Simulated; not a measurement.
CH$_{3}$F$_{3}$, closed shell: a pair in one relaxed arrangement.

Input (in.yaml):

```yaml
crystal:
  periodic: [false, false, false]
  atoms:
    - {symbol: H, position_ang: [0.326163, -0.046836, -3.141358]}
    - {symbol: H, position_ang: [0.228714, -0.033573, -2.401516]}
    - {symbol: F, position_ang: [1.000745, -0.349845, 0.516383]}
    - {symbol: C, position_ang: [-0.124617, -0.025302, 1.150154]}
    - {symbol: F, position_ang: [0.043522, 1.160617, 1.730472]}
    - {symbol: F, position_ang: [-1.100549, 0.078696, 0.249821]}
    - {symbol: H, position_ang: [-0.373977, -0.783656, 1.896144]}
basis:
  gaussian: {orbitals: def2-SVP}
hamiltonian: {xc: pbe0, dispersion: d4}
```

Run by:

```bash
dft run in.yaml --threads 4 --pin off --events-out ev --progress --plain --max-ram 9574MiB
```

Output of the program:

```
Functional definition: PBE0
  name "PBE0"
  cite "Adamo & Barone, J. Chem. Phys. 110, 6158 (1999) doi:10.1063/1.478522"
  cite "Perdew, Burke & Ernzerhof, Phys. Rev. Lett. 77, 3865 (1996) doi:10.1103/PhysRevLett.77.3865"
  parent pbe
  parameter a = 0.25
  parameter kappa = 0.804
  parameter beta = 0.06672455060314922
  exchange = (1 - a)*pbe_x(kappa = kappa, mu = beta*pi^2/3) + a*exact_x
  correlation = pbe_c(beta = beta)
776 factors; their error is unknown
mean field evaluation 1: about -9218.2339 eV, gradient 3.2e1 eV
mean field evaluation 2: about -9217.3747 eV, gradient 4.1e1 eV
mean field evaluation 4: about -9219.7258 eV, gradient 4.7e-1 eV
mean field evaluation 8: about -9219.7353 eV, gradient 5.8e-3 eV
mean field -9219.73531709 eV, -338.8190235422 hartree, gradient 1.4e-5 eV, S^2 0.000000; 0 other end points of the search recorded, 0 dependent functions left out
reference -9219.73533451 eV, -338.8190241823 hartree; 18, 18 occupied and 53, 53 virtual orbitals, 776 factors
Total energy: -9219.78358023 eV, -338.8207971795 hartree
```

The lines “mean field evaluation” count trial sets of orbitals through the whole run, from several starts and some on an approximate energy, so they need not fall steadily or lie above the final value.

The run took about 0.45 s on 4 CPU threads of an Arm Neoverse V1 (shared host).
